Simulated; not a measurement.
**PH+ (doublet): inputs that go wrong at distance P1–H2 = 1.539 Å**

2 inputs are run for PH+ (doublet) as typed; the log has to tell whether the result can be used and what must change.

The runs use an electronic-structure code, Gaussian basis; the settings change from run to run.

27 further runs of the same task are left out: 1 for a known fault of the program, 20 that didn't finish, 6 set aside as unsound or not needed.

**1. The geometry**

The geometry derives from a PBE0/def2-TZVP stationary point (not a proven minimum). One bond is set to the value named and the two fragments are kept rigid.

2 atoms, charge 1, spin multiplicity 2.

Atoms are counted from 1 here; the program's logs count them from 0.

Bond lengths: P1–H2 1.539 Å.

**2. Input 1**

Contents of in.yaml:

```yaml
crystal:
  periodic: [false, false, false]
  atoms:
    - {symbol: P, position_ang: [0.000000, 0.000000, 0.000000]}
    - {symbol: H, position_ang: [0.000000, 0.000000, 1.539000]}
basis:
  gaussian: {orbitals: "6-31++G**"}
total_charge: 1
magnetization: {spin_polarized: false, initial_magnetization: 1}
correlation: {active_space: {window: {electrons: 3, orbitals: 3}, states: [{multiplicity: 2, irrep: T2g, weights: [1]}]}}
accuracy: high
```

The run is started by

```
$ dft run in.yaml --threads 1 --pin off --events-out ev --progress --plain --max-ram 2393MiB
```

Output:

```text
Functional definition: HF
  name "HF"
  cite "Fock, Z. Phys. 61, 126 (1930) doi:10.1007/BF01340294"
  parent pbe
  exchange = exact_x
  correlation = 0
441 factors; integrals over basis functions are off by at most 4.1e-9 eV
mean field evaluation 1: about -9276.2299 eV, gradient 5.4e0 eV
mean field evaluation 2: about -9276.2319 eV, gradient 5.4e0 eV
mean field evaluation 4: about -9276.4027 eV, gradient 2.4e-1 eV
mean field evaluation 8: about -9276.4029 eV, gradient 5.9e-5 eV
mean field evaluation 16: about -9276.4029 eV, gradient 3.2e-4 eV
mean field -9276.40293959 eV, -340.9015202582 hartree, gradient 2.8e-8 eV, S^2 0.750000; 2 other end points of the search recorded, 0 dependent functions left out
reference -9276.40293959 eV, -340.9015202582 hartree; 8, 7 occupied and 21, 22 virtual orbitals, 441 factors
Error: the irrep T2g is not accepted for these orbitals, which take A1, B1, B2, A2, or 1 to 4
```

Run time: 0.21 s. Hardware: 1 thread of Arm Neoverse V1, shared host.

**Diagnosis.** The run stopped with an error. The symmetry label isn't in the molecule's group. To mend it, name an irrep that the log lists.

**3. Input 2**

Contents of in.yaml:

```yaml
crystal:
  periodic: [false, false, false]
  atoms:
    - {symbol: P, position_ang: [0.000000, 0.000000, 0.000000]}
    - {symbol: H, position_ang: [0.000000, 0.000000, 1.539000]}
basis:
  gaussian: {orbitals: "6-31G*"}
total_charge: 1
magnetization: {spin_polarized: true, initial_magnetization: 2}
correlation: {method: bccd_t, electrons: valence}
```

Launched as before.

Output:

```text
Error: a molecule whose nuclei and cores have a total charge of 16 cannot have a net charge of 1 together with 2 unpaired electrons
```

It took 0.03 s on 1 thread of Arm Neoverse V1, shared host.

**Diagnosis.** The run was refused. The number of unpaired electrons doesn't fit the electron count. Cure: make charge and initial_magnetization agree.

**4. How the runs ended**

```csv
input,level,ended,cause,time
1,"CASSCF(3,3)/6-31++G**",stopped by an error,the symmetry label isn't in the molecule's group,0.21 s
2,BCCD(T) on UHF/6-31G*,refused,the number of unpaired electrons doesn't fit the electron count,0.03 s
```

1 stopped by an error, 1 refused.
